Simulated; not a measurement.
### Question
PtSe₂ (CdI2 type, P-3m1) is relaxed with DFT-PBE+D3(BJ) with PAW potentials. What lattice parameters of the conventional cell result?

### Answer
a = 3.773 Å, c = 4.816 Å.

### Question
Give the free coordinates with the occupied sites.

### Answer
In one choice of origin and axes:

| atom | site | symmetry | x | y | z |
|---|---|---|---|---|---|
| Se | 2d | 3m. | 0.3333 | 0.6667 | 0.2655 |
| Pt | 1a | -3m. | 0.0000 | 0.0000 | 0.0000 |

### Question
Is it a metal or does it have a gap at this level?

### Answer
No gap at this level.

Measured, for comparison: gap (eV) 0.00 [semimetal, ARPES; temperature not stated; as given in Two-dimensional noble-metal chalcogenides and phosphochalcogenides, Angew. Chem. Int. Ed. (2020), anie201914886, PMC7463173] against 0.00; a (Å) 3.727 [temperature not stated; as given in Torbjörn Björkman, The Journal of Chemical Physics (2014), arXiv:1406.2436] against 3.773; c (Å) 5.074 [temperature not stated; as given in Torbjörn Björkman, The Journal of Chemical Physics (2014), arXiv:1406.2436] against 4.816. The calculation is for a static lattice.

The PBE+D3(BJ) relaxation kept the symmetry of its start; of distortions, only those at the zone centre were tested. No spin polarisation was allowed. Scalar-relativistic: spin–orbit coupling is off unless named, which matters more the heavier the elements.

Potentials: the later of the program's two PAW sets.
